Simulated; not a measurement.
With plane-wave PAW r²SCAN, Al4C3 in the trigonal phase (R-3m; Al on 6c, Al on 6c, C on 6c, C on 3a) relaxes to a = 3.337 Å, c = 24.948 Å. C on 3a has 6 nearest neighbours from 2.17 Å (octahedral). Against the elements it lies at -0.22 eV/atom, with no fitted shifts.

It is gapped at this level: 1.71 eV (indirect). The valence maximum lies at Γ and the conduction minimum at L (3 equivalent valleys). HSE06 on the same cell gives 2.16 eV. The electron mass is 0.19, 0.45, 0.89 mₑ (principal values).

The bulk modulus is 171 GPa.

Measured, for comparison: ΔH_f (eV/atom) -0.32 [room temperature; 298 K; as given in Amanda Wang, Ryan Kingsbury, Matthew McDermott et al., Scientific Reports (2021), doi:10.1038/s41598-021-94550-5] against -0.22. The calculation is for a static lattice.

The workflow started from a Materials Project entry (that database holds measured and hypothetical structures alike); the Crystallography Open Database files this formula in space group No. 166, but the cells were not matched. Whether it is the stable phase at ambient conditions was not checked. Symmetry was held in the r²SCAN relaxation; its stability against distortions is not shown here. The references are the lowest solids computed at this level, not always the standard phases.

Potentials: the later of the program's two PAW sets.
